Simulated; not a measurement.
We consider rock-salt EuO, described by r²SCAN (PAW).

Run with plane-wave cutoff 500 eV, 14×14×14 k mesh, Fermi–Dirac smearing 0.05 eV, spin-polarised with parallel moments, scalar-relativistic PAW data made under PBE.

Computed at the level's own relaxed cell.

Question: Predict the volume per atom, lattice constant a and magnetic moment (largest site, within a sphere).

Answer: 
volume per atom: 16.07 Å³/atom
lattice constant a: 5.047 Å
magnetic moment (largest site, within a sphere): 6.65 μB

Measured, for comparison: equilibrium volume per atom 16.85 Å³/atom, lattice constant a 5.127 Å (10 K, zero-point motion not removed; as tabulated in Steeneken (2012), arXiv:1203.6771). Computed (rounded) less measured: equilibrium volume per atom -4.6 %, lattice constant a -1.6 %.

Note: the 4f shell is treated without U or exact exchange, so its levels and filling can be wrong.

Moments are spin moments.

Spin–orbit coupling is not included.

Cost on a shared machine: roughly 80 core-seconds.
